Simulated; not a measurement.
# BH2− (singlet): B2PLYP, RKS PBE0, RPA-PBE over a scan of the distance B1–H2, 6-31++G**, part 2 of 3

Gaussian basis; 6-31++G**, all electrons in the functionals, frozen cores in the correlation of double hybrids and RPA. The steps go on from the part before.

### 15 RKS PBE0, 1.247 Å

Contents of in.yaml:

```yaml
crystal:
  periodic: [false, false, false]
  atoms:
    - {symbol: B, position_ang: [0.000000, -0.123368, 0.000000]}
    - {symbol: H, position_ang: [0.000000, 0.661614, -0.969076]}
    - {symbol: H, position_ang: [0.000000, 0.661614, 0.969076]}
basis:
  gaussian: {orbitals: "6-31++G**"}
total_charge: -1
hamiltonian: {xc: {name: PBE0}}
```

Launch:

```console
$ dft run in.yaml --threads 1 --pin off --events-out ev --progress --plain --max-ram 2393MiB
```

The program printed, cut to the lines that bear on the results:

```text
Functional definition: PBE0
  name "PBE0"
  cite "Adamo & Barone, J. Chem. Phys. 110, 6158 (1999) doi:10.1063/1.478522"
  cite "Perdew, Burke & Ernzerhof, Phys. Rev. Lett. 77, 3865 (1996) doi:10.1103/PhysRevLett.77.3865"
  parent pbe
[...]
301 factors; their error is unknown
[...]
mean field -704.48864292 eV, -25.8894801077 hartree, gradient 8.5e-5 eV, S^2 0.000000; 0 other end points of the search recorded, 0 dependent functions left out
reference -704.48866745 eV, -25.8894810093 hartree; 4, 4 occupied and 27, 27 virtual orbitals, 301 factors
Total energy: -704.48866745 eV, -25.8894810093 hartree
```

Wall time 0.27 s (1 thread of Arm Neoverse V1, shared host).

### 16 RKS PBE0, 1.365 Å

Contents of in.yaml:

```yaml
crystal:
  periodic: [false, false, false]
  atoms:
    - {symbol: B, position_ang: [0.000000, -0.129199, 0.007198]}
    - {symbol: H, position_ang: [0.000000, 0.729982, -1.053478]}
    - {symbol: H, position_ang: [0.000000, 0.655783, 0.976274]}
basis:
  gaussian: {orbitals: "6-31++G**"}
total_charge: -1
hamiltonian: {xc: {name: PBE0}}
```

The command is unchanged.

The program printed, cut to the lines that bear on the results:

```text
Functional definition: PBE0
  name "PBE0"
  cite "Adamo & Barone, J. Chem. Phys. 110, 6158 (1999) doi:10.1063/1.478522"
  cite "Perdew, Burke & Ernzerhof, Phys. Rev. Lett. 77, 3865 (1996) doi:10.1103/PhysRevLett.77.3865"
  parent pbe
[...]
301 factors; their error is unknown
[...]
mean field -704.40281124 eV, -25.8863258519 hartree, gradient 1.8e-5 eV, S^2 0.000000; 0 other end points of the search recorded, 0 dependent functions left out
reference -704.40283589 eV, -25.8863267574 hartree; 4, 4 occupied and 27, 27 virtual orbitals, 301 factors
Total energy: -704.40283589 eV, -25.8863267574 hartree
```

Wall time 0.27 s (1 thread of Arm Neoverse V1, shared host).

From 1.247 Å: +8.3 kJ/mol.

### 17 RKS PBE0, 1.547 Å

Contents of in.yaml:

```yaml
crystal:
  periodic: [false, false, false]
  atoms:
    - {symbol: B, position_ang: [0.000000, -0.138201, 0.018311]}
    - {symbol: H, position_ang: [0.000000, 0.835537, -1.183788]}
    - {symbol: H, position_ang: [0.000000, 0.646781, 0.987387]}
basis:
  gaussian: {orbitals: "6-31++G**"}
total_charge: -1
hamiltonian: {xc: {name: PBE0}}
```

The command is unchanged.

The program printed, cut to the lines that bear on the results:

```text
Functional definition: PBE0
  name "PBE0"
  cite "Adamo & Barone, J. Chem. Phys. 110, 6158 (1999) doi:10.1063/1.478522"
  cite "Perdew, Burke & Ernzerhof, Phys. Rev. Lett. 77, 3865 (1996) doi:10.1103/PhysRevLett.77.3865"
  parent pbe
[...]
301 factors; their error is unknown
[...]
mean field -704.05456453 eV, -25.8735280213 hartree, gradient 1.0e-5 eV, S^2 0.000000; 0 other end points of the search recorded, 0 dependent functions left out
reference -704.05458960 eV, -25.8735289424 hartree; 4, 4 occupied and 27, 27 virtual orbitals, 301 factors
Total energy: -704.05458960 eV, -25.8735289424 hartree
```

It took 0.27 s on 1 thread of Arm Neoverse V1, shared host.

From 1.247 Å: +41.9 kJ/mol.

### 18 RKS PBE0, 1.719 Å

Contents of in.yaml:

```yaml
crystal:
  periodic: [false, false, false]
  atoms:
    - {symbol: B, position_ang: [0.000000, -0.146708, 0.028814]}
    - {symbol: H, position_ang: [0.000000, 0.935293, -1.306939]}
    - {symbol: H, position_ang: [0.000000, 0.638274, 0.997890]}
basis:
  gaussian: {orbitals: "6-31++G**"}
total_charge: -1
hamiltonian: {xc: {name: PBE0}}
```

Same command.

The program printed, cut to the lines that bear on the results:

```text
Functional definition: PBE0
  name "PBE0"
  cite "Adamo & Barone, J. Chem. Phys. 110, 6158 (1999) doi:10.1063/1.478522"
  cite "Perdew, Burke & Ernzerhof, Phys. Rev. Lett. 77, 3865 (1996) doi:10.1103/PhysRevLett.77.3865"
  parent pbe
[...]
301 factors; their error is unknown
[...]
mean field -703.65500530 eV, -25.8588444903 hartree, gradient 1.2e-5 eV, S^2 0.000000; 0 other end points of the search recorded, 0 dependent functions left out
reference -703.65502990 eV, -25.8588453942 hartree; 4, 4 occupied and 27, 27 virtual orbitals, 301 factors
Total energy: -703.65502990 eV, -25.8588453942 hartree
```

Run time: 0.24 s. Hardware: 1 thread of Arm Neoverse V1, shared host.

From 1.247 Å: +80.4 kJ/mol.

### 19 RKS PBE0, 1.978 Å

Contents of in.yaml:

```yaml
crystal:
  periodic: [false, false, false]
  atoms:
    - {symbol: B, position_ang: [0.000000, -0.159519, 0.044628]}
    - {symbol: H, position_ang: [0.000000, 1.085507, -1.492380]}
    - {symbol: H, position_ang: [0.000000, 0.625463, 1.013704]}
basis:
  gaussian: {orbitals: "6-31++G**"}
total_charge: -1
hamiltonian: {xc: {name: PBE0}}
```

The command is unchanged.

The program printed, cut to the lines that bear on the results:

```text
Functional definition: PBE0
  name "PBE0"
  cite "Adamo & Barone, J. Chem. Phys. 110, 6158 (1999) doi:10.1063/1.478522"
  cite "Perdew, Burke & Ernzerhof, Phys. Rev. Lett. 77, 3865 (1996) doi:10.1103/PhysRevLett.77.3865"
  parent pbe
[...]
301 factors; their error is unknown
[...]
mean field -703.09376392 eV, -25.8382192500 hartree, gradient 2.1e-5 eV, S^2 0.000000; 0 other end points of the search recorded, 0 dependent functions left out
reference -703.09378892 eV, -25.8382201689 hartree; 4, 4 occupied and 27, 27 virtual orbitals, 301 factors
Total energy: -703.09378892 eV, -25.8382201689 hartree
```

Run time: 0.24 s. Hardware: 1 thread of Arm Neoverse V1, shared host.

From 1.247 Å: +134.6 kJ/mol.

### 20 RKS PBE0, 2.307 Å

Contents of in.yaml:

```yaml
crystal:
  periodic: [false, false, false]
  atoms:
    - {symbol: B, position_ang: [0.000000, -0.175791, 0.064717]}
    - {symbol: H, position_ang: [0.000000, 1.276319, -1.727941]}
    - {symbol: H, position_ang: [0.000000, 0.609191, 1.033793]}
basis:
  gaussian: {orbitals: "6-31++G**"}
total_charge: -1
hamiltonian: {xc: {name: PBE0}}
```

Launched as before.

The program printed, cut to the lines that bear on the results:

```text
Functional definition: PBE0
  name "PBE0"
  cite "Adamo & Barone, J. Chem. Phys. 110, 6158 (1999) doi:10.1063/1.478522"
  cite "Perdew, Burke & Ernzerhof, Phys. Rev. Lett. 77, 3865 (1996) doi:10.1103/PhysRevLett.77.3865"
  parent pbe
[...]
301 factors; their error is unknown
[...]
mean field -702.54241358 eV, -25.8179574986 hartree, gradient 5.7e-5 eV, S^2 0.000000; 0 other end points of the search recorded, 0 dependent functions left out
reference -702.54243915 eV, -25.8179584385 hartree; 4, 4 occupied and 27, 27 virtual orbitals, 301 factors
Total energy: -702.54243915 eV, -25.8179584385 hartree
```

It took 0.24 s on 1 thread of Arm Neoverse V1, shared host.

From 1.247 Å: +187.8 kJ/mol.

### 21 RKS PBE0, 2.744 Å

Contents of in.yaml:

```yaml
crystal:
  periodic: [false, false, false]
  atoms:
    - {symbol: B, position_ang: [0.000000, -0.197406, 0.091401]}
    - {symbol: H, position_ang: [0.000000, 1.529768, -2.040829]}
    - {symbol: H, position_ang: [0.000000, 0.587576, 1.060477]}
basis:
  gaussian: {orbitals: "6-31++G**"}
total_charge: -1
hamiltonian: {xc: {name: PBE0}}
```

Launched as before.

The program printed, cut to the lines that bear on the results:

```text
Functional definition: PBE0
  name "PBE0"
  cite "Adamo & Barone, J. Chem. Phys. 110, 6158 (1999) doi:10.1063/1.478522"
  cite "Perdew, Burke & Ernzerhof, Phys. Rev. Lett. 77, 3865 (1996) doi:10.1103/PhysRevLett.77.3865"
  parent pbe
[...]
301 factors; their error is unknown
[...]
mean field -702.05898968 eV, -25.8001919981 hartree, gradient 4.6e-5 eV, S^2 0.000000; 0 other end points of the search recorded, 0 dependent functions left out
reference -702.05901619 eV, -25.8001929723 hartree; 4, 4 occupied and 27, 27 virtual orbitals, 301 factors
Total energy: -702.05901619 eV, -25.8001929723 hartree
```

It took 0.24 s on 1 thread of Arm Neoverse V1, shared host.

From 1.247 Å: +234.4 kJ/mol.

### 22 RKS PBE0, 3.451 Å

Contents of in.yaml:

```yaml
crystal:
  periodic: [false, false, false]
  atoms:
    - {symbol: B, position_ang: [0.000000, -0.232375, 0.134571]}
    - {symbol: H, position_ang: [0.000000, 1.939810, -2.547035]}
    - {symbol: H, position_ang: [0.000000, 0.552607, 1.103647]}
basis:
  gaussian: {orbitals: "6-31++G**"}
total_charge: -1
hamiltonian: {xc: {name: PBE0}}
```

Launched as before.

The program printed, cut to the lines that bear on the results:

```text
Functional definition: PBE0
  name "PBE0"
  cite "Adamo & Barone, J. Chem. Phys. 110, 6158 (1999) doi:10.1063/1.478522"
  cite "Perdew, Burke & Ernzerhof, Phys. Rev. Lett. 77, 3865 (1996) doi:10.1103/PhysRevLett.77.3865"
  parent pbe
[...]
301 factors; their error is unknown
[...]
mean field -701.64262941 eV, -25.7848910405 hartree, gradient 5.8e-6 eV, S^2 0.000000; 0 other end points of the search recorded, 0 dependent functions left out
reference -701.64265774 eV, -25.7848920816 hartree; 4, 4 occupied and 27, 27 virtual orbitals, 301 factors
Total energy: -701.64265774 eV, -25.7848920816 hartree
```

Run time: 0.24 s. Hardware: 1 thread of Arm Neoverse V1, shared host.

From 1.247 Å: +274.6 kJ/mol.

### 23 RKS PBE0, 4.241 Å

Contents of in.yaml:

```yaml
crystal:
  periodic: [false, false, false]
  atoms:
    - {symbol: B, position_ang: [0.000000, -0.271450, 0.182809]}
    - {symbol: H, position_ang: [0.000000, 2.397991, -3.112668]}
    - {symbol: H, position_ang: [0.000000, 0.513532, 1.151885]}
basis:
  gaussian: {orbitals: "6-31++G**"}
total_charge: -1
hamiltonian: {xc: {name: PBE0}}
```

Same command.

The program printed, cut to the lines that bear on the results:

```text
Functional definition: PBE0
  name "PBE0"
  cite "Adamo & Barone, J. Chem. Phys. 110, 6158 (1999) doi:10.1063/1.478522"
  cite "Perdew, Burke & Ernzerhof, Phys. Rev. Lett. 77, 3865 (1996) doi:10.1103/PhysRevLett.77.3865"
  parent pbe
[...]
301 factors; their error is unknown
[...]
mean field -701.43809117 eV, -25.7773743987 hartree, gradient 1.9e-5 eV, S^2 0.000000; 1 other end points of the search recorded, 0 dependent functions left out
reference -701.43812198 eV, -25.7773755311 hartree; 4, 4 occupied and 27, 27 virtual orbitals, 301 factors
Total energy: -701.43812198 eV, -25.7773755311 hartree
```

It took 0.27 s on 1 thread of Arm Neoverse V1, shared host.

From 1.247 Å: +294.3 kJ/mol.

### 24 RPA-PBE, 0.995 Å

Contents of in.yaml:

```yaml
crystal:
  periodic: [false, false, false]
  atoms:
    - {symbol: B, position_ang: [0.000000, -0.110898, -0.015395]}
    - {symbol: H, position_ang: [0.000000, 0.515391, -0.788561]}
    - {symbol: H, position_ang: [0.000000, 0.674084, 0.953681]}
basis:
  gaussian: {orbitals: "6-31++G**"}
total_charge: -1
magnetization: {spin_polarized: true, initial_magnetization: 0}
hamiltonian: {xc: {name: PBE}}
correlation: {method: rpa, electrons: outside_noble_gas}
```

Launched as before.

The program printed, cut to the lines that bear on the results:

```text
Functional definition: PBE
  name "PBE"
  cite "Perdew, Burke & Ernzerhof, Phys. Rev. Lett. 77, 3865 (1996) doi:10.1103/PhysRevLett.77.3865"
  parent pbe
[...]
277 factors; integrals over basis functions are off by at most 9.8e-4 eV
[...]
mean field -703.50655861 eV, -25.8533891751 hartree, gradient 3.0e-6 eV, S^2 0.597809; 9 other end points of the search recorded, 0 dependent functions left out
1 core orbitals not correlated: weight in the atoms' cores, before any rotation towards them, 1.000 or more for the frozen orbitals, at most 0.000 for the correlated occupied ones
reference -698.85774778 eV, -25.6825485282 hartree; 3, 3 occupied and 27, 27 virtual orbitals, 277 factors
Total energy: -704.01498246 eV, -25.8720734069 hartree
```

It took 2.5 s on 1 thread of Arm Neoverse V1, shared host.

From the report: ⟨S²⟩ of the determinant 0.598 (pure singlet: 0.00). The determinant is far from a pure spin state, so its energy mixes those of several spin states (harmless only where they are near-degenerate, as at dissociation).

### 25 RPA-PBE, 1.096 Å

Contents of in.yaml:

```yaml
crystal:
  periodic: [false, false, false]
  atoms:
    - {symbol: B, position_ang: [0.000000, -0.115894, -0.009227]}
    - {symbol: H, position_ang: [0.000000, 0.573969, -0.860876]}
    - {symbol: H, position_ang: [0.000000, 0.669088, 0.959849]}
basis:
  gaussian: {orbitals: "6-31++G**"}
total_charge: -1
magnetization: {spin_polarized: true, initial_magnetization: 0}
hamiltonian: {xc: {name: PBE}}
correlation: {method: rpa, electrons: outside_noble_gas}
```

The command is unchanged.

The program printed, cut to the lines that bear on the results:

```text
Functional definition: PBE
  name "PBE"
  cite "Perdew, Burke & Ernzerhof, Phys. Rev. Lett. 77, 3865 (1996) doi:10.1103/PhysRevLett.77.3865"
  parent pbe
[...]
280 factors; integrals over basis functions are off by at most 9.8e-4 eV
[...]
mean field -704.14784071 eV, -25.8769558577 hartree, gradient 2.0e-6 eV, S^2 0.574987; 9 other end points of the search recorded, 0 dependent functions left out
1 core orbitals not correlated: weight in the atoms' cores, before any rotation towards them, 1.000 or more for the frozen orbitals, at most 0.000 for the correlated occupied ones
reference -699.47979489 eV, -25.7054083376 hartree; 3, 3 occupied and 27, 27 virtual orbitals, 280 factors
Total energy: -704.63432330 eV, -25.8948337629 hartree
```

It took 2.4 s on 1 thread of Arm Neoverse V1, shared host.

From the report: ⟨S²⟩ of the determinant 0.575 (pure singlet: 0.00). The determinant is far from a pure spin state, so its energy mixes those of several spin states (harmless only where they are near-degenerate, as at dissociation).

### 26 RPA-PBE, 1.247 Å

Contents of in.yaml:

```yaml
crystal:
  periodic: [false, false, false]
  atoms:
    - {symbol: B, position_ang: [0.000000, -0.123368, 0.000000]}
    - {symbol: H, position_ang: [0.000000, 0.661614, -0.969076]}
    - {symbol: H, position_ang: [0.000000, 0.661614, 0.969076]}
basis:
  gaussian: {orbitals: "6-31++G**"}
total_charge: -1
magnetization: {spin_polarized: true, initial_magnetization: 0}
hamiltonian: {xc: {name: PBE}}
correlation: {method: rpa, electrons: outside_noble_gas}
```

Launched as before.

The program printed, cut to the lines that bear on the results:

```text
Functional definition: PBE
  name "PBE"
  cite "Perdew, Burke & Ernzerhof, Phys. Rev. Lett. 77, 3865 (1996) doi:10.1103/PhysRevLett.77.3865"
  parent pbe
[...]
279 factors; integrals over basis functions are off by at most 1.0e-3 eV
[...]
mean field -704.42569467 eV, -25.8871668021 hartree, gradient 1.9e-6 eV, S^2 0.533993; 10 other end points of the search recorded, 0 dependent functions left out
1 core orbitals not correlated: weight in the atoms' cores, before any rotation towards them, 1.000 or more for the frozen orbitals, at most 0.000 for the correlated occupied ones
reference -699.70874933 eV, -25.7138222581 hartree; 3, 3 occupied and 27, 27 virtual orbitals, 279 factors
Total energy: -704.87354154 eV, -25.9036248713 hartree
```

Wall time 2.1 s (1 thread of Arm Neoverse V1, shared host).

From the report: ⟨S²⟩ of the determinant 0.534 (pure singlet: 0.00). The determinant is far from a pure spin state, so its energy mixes those of several spin states (harmless only where they are near-degenerate, as at dissociation).

### 27 RPA-PBE, 1.365 Å

Contents of in.yaml:

```yaml
crystal:
  periodic: [false, false, false]
  atoms:
    - {symbol: B, position_ang: [0.000000, -0.129199, 0.007198]}
    - {symbol: H, position_ang: [0.000000, 0.729982, -1.053478]}
    - {symbol: H, position_ang: [0.000000, 0.655783, 0.976274]}
basis:
  gaussian: {orbitals: "6-31++G**"}
total_charge: -1
magnetization: {spin_polarized: true, initial_magnetization: 0}
hamiltonian: {xc: {name: PBE}}
correlation: {method: rpa, electrons: outside_noble_gas}
```

Same command.

The program printed, cut to the lines that bear on the results:

```text
Functional definition: PBE
  name "PBE"
  cite "Perdew, Burke & Ernzerhof, Phys. Rev. Lett. 77, 3865 (1996) doi:10.1103/PhysRevLett.77.3865"
  parent pbe
[...]
280 factors; integrals over basis functions are off by at most 1.1e-3 eV
[...]
mean field -704.34377724 eV, -25.8841563923 hartree, gradient 2.5e-6 eV, S^2 0.498401; 11 other end points of the search recorded, 0 dependent functions left out
1 core orbitals not correlated: weight in the atoms' cores, before any rotation towards them, 1.000 or more for the frozen orbitals, at most 0.000 for the correlated occupied ones
reference -699.58054044 eV, -25.7091106686 hartree; 3, 3 occupied and 27, 27 virtual orbitals, 280 factors
Total energy: -704.76360306 eV, -25.8995847065 hartree
```

Run time: 2 s. Hardware: 1 thread of Arm Neoverse V1, shared host.

From the report: ⟨S²⟩ of the determinant 0.498 (pure singlet: 0.00).

From 1.247 Å: +10.6 kJ/mol.

### 28 RPA-PBE, 1.547 Å

Contents of in.yaml:

```yaml
crystal:
  periodic: [false, false, false]
  atoms:
    - {symbol: B, position_ang: [0.000000, -0.138201, 0.018311]}
    - {symbol: H, position_ang: [0.000000, 0.835537, -1.183788]}
    - {symbol: H, position_ang: [0.000000, 0.646781, 0.987387]}
basis:
  gaussian: {orbitals: "6-31++G**"}
total_charge: -1
magnetization: {spin_polarized: true, initial_magnetization: 0}
hamiltonian: {xc: {name: PBE}}
correlation: {method: rpa, electrons: outside_noble_gas}
```

Launched as before.

The program printed, cut to the lines that bear on the results:

```text
Functional definition: PBE
  name "PBE"
  cite "Perdew, Burke & Ernzerhof, Phys. Rev. Lett. 77, 3865 (1996) doi:10.1103/PhysRevLett.77.3865"
  parent pbe
[...]
281 factors; integrals over basis functions are off by at most 8.6e-4 eV
[...]
mean field -704.00422816 eV, -25.8716781935 hartree, gradient 1.7e-6 eV, S^2 0.441221; 11 other end points of the search recorded, 0 dependent functions left out
1 core orbitals not correlated: weight in the atoms' cores, before any rotation towards them, 1.000 or more for the frozen orbitals, at most 0.000 for the correlated occupied ones
reference -699.16691549 eV, -25.6939102320 hartree; 3, 3 occupied and 27, 27 virtual orbitals, 281 factors
Total energy: -704.39427240 eV, -25.8860120550 hartree
```

It took 2.1 s on 1 thread of Arm Neoverse V1, shared host.

From the report: ⟨S²⟩ of the determinant 0.441 (pure singlet: 0.00).

From 1.247 Å: +46.2 kJ/mol.

### 29 RPA-PBE, 1.719 Å

Contents of in.yaml:

```yaml
crystal:
  periodic: [false, false, false]
  atoms:
    - {symbol: B, position_ang: [0.000000, -0.146708, 0.028814]}
    - {symbol: H, position_ang: [0.000000, 0.935293, -1.306939]}
    - {symbol: H, position_ang: [0.000000, 0.638274, 0.997890]}
basis:
  gaussian: {orbitals: "6-31++G**"}
total_charge: -1
magnetization: {spin_polarized: true, initial_magnetization: 0}
hamiltonian: {xc: {name: PBE}}
correlation: {method: rpa, electrons: outside_noble_gas}
```

Launched as before.

The program printed, cut to the lines that bear on the results:

```text
Functional definition: PBE
  name "PBE"
  cite "Perdew, Burke & Ernzerhof, Phys. Rev. Lett. 77, 3865 (1996) doi:10.1103/PhysRevLett.77.3865"
  parent pbe
[...]
280 factors; integrals over basis functions are off by at most 8.6e-4 eV
[...]
mean field -703.61444121 eV, -25.8573537875 hartree, gradient 2.8e-6 eV, S^2 0.388674; 9 other end points of the search recorded, 0 dependent functions left out
1 core orbitals not correlated: weight in the atoms' cores, before any rotation towards them, 1.000 or more for the frozen orbitals, at most 0.000 for the correlated occupied ones
reference -698.71269665 eV, -25.6772179975 hartree; 3, 3 occupied and 27, 27 virtual orbitals, 280 factors
Total energy: -703.99665034 eV, -25.8713997141 hartree
```

Wall time 1.9 s (1 thread of Arm Neoverse V1, shared host).

From the report: ⟨S²⟩ of the determinant 0.389 (pure singlet: 0.00).

From 1.247 Å: +84.6 kJ/mol.

### 30 RPA-PBE, 1.978 Å

Contents of in.yaml:

```yaml
crystal:
  periodic: [false, false, false]
  atoms:
    - {symbol: B, position_ang: [0.000000, -0.159519, 0.044628]}
    - {symbol: H, position_ang: [0.000000, 1.085507, -1.492380]}
    - {symbol: H, position_ang: [0.000000, 0.625463, 1.013704]}
basis:
  gaussian: {orbitals: "6-31++G**"}
total_charge: -1
magnetization: {spin_polarized: true, initial_magnetization: 0}
hamiltonian: {xc: {name: PBE}}
correlation: {method: rpa, electrons: outside_noble_gas}
```

Launched as before.

The program printed, cut to the lines that bear on the results:

```text
Functional definition: PBE
  name "PBE"
  cite "Perdew, Burke & Ernzerhof, Phys. Rev. Lett. 77, 3865 (1996) doi:10.1103/PhysRevLett.77.3865"
  parent pbe
[...]
277 factors; integrals over basis functions are off by at most 9.7e-4 eV
[...]
mean field -703.06800265 eV, -25.8372725409 hartree, gradient 6.0e-6 eV, S^2 0.318542; 9 other end points of the search recorded, 0 dependent functions left out
1 core orbitals not correlated: weight in the atoms' cores, before any rotation towards them, 1.000 or more for the frozen orbitals, at most 0.000 for the correlated occupied ones
reference -698.08956288 eV, -25.6543182536 hartree; 3, 3 occupied and 27, 27 virtual orbitals, 277 factors
Total energy: -703.47722176 eV, -25.8523110657 hartree
```

It took 1.8 s on 1 thread of Arm Neoverse V1, shared host.

From the report: ⟨S²⟩ of the determinant 0.319 (pure singlet: 0.00).

From 1.247 Å: +134.7 kJ/mol.

(Continued in part 3 of 3.)
